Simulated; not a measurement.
PbCl₂ (Pnma, No. 62) was calculated with PBEsol (plane waves, PAW).

Settings: plane-wave cutoff 500 eV, 6×10×6 k mesh (along the axes of the cell as run), gaussian smearing 0.02 eV, scalar-relativistic PAW data made under PBE.

Cell (relaxed at this level):

```yaml
crystal:
  lattice:
    - [7.54720, 0.00000, 0.00000]
    - [0.00000, 4.48548, 0.00000]
    - [0.00000, 0.00000, 9.07270]
  atoms:
    - { symbol: Pb, position: [0.26318, 0.25000, 0.90636] }
    - { symbol: Pb, position: [0.73682, 0.75000, 0.09364] }
    - { symbol: Pb, position: [0.23682, 0.75000, 0.40636] }
    - { symbol: Pb, position: [0.76318, 0.25000, 0.59364] }
    - { symbol: Cl, position: [0.48318, 0.25000, 0.15905] }
    - { symbol: Cl, position: [0.51682, 0.75000, 0.84095] }
    - { symbol: Cl, position: [0.01682, 0.75000, 0.65905] }
    - { symbol: Cl, position: [0.98318, 0.25000, 0.34095] }
    - { symbol: Cl, position: [0.64156, 0.75000, 0.42118] }
    - { symbol: Cl, position: [0.35844, 0.25000, 0.57882] }
    - { symbol: Cl, position: [0.85844, 0.25000, 0.92118] }
    - { symbol: Cl, position: [0.14156, 0.75000, 0.07882] }
```

Problem. Predict the band gap.

Solution. 
- band gap = 3.73 eV (on the SCF k mesh)

Measured, for comparison: band gap 4.86 eV (temperature not stated, not corrected to a static lattice; as tabulated in Jishi et al. (2016), arXiv:1606.03425).

Spin–orbit coupling is not included; with these elements it can move the gap by several tenths of an eV or more.

Computed values are for the static lattice.
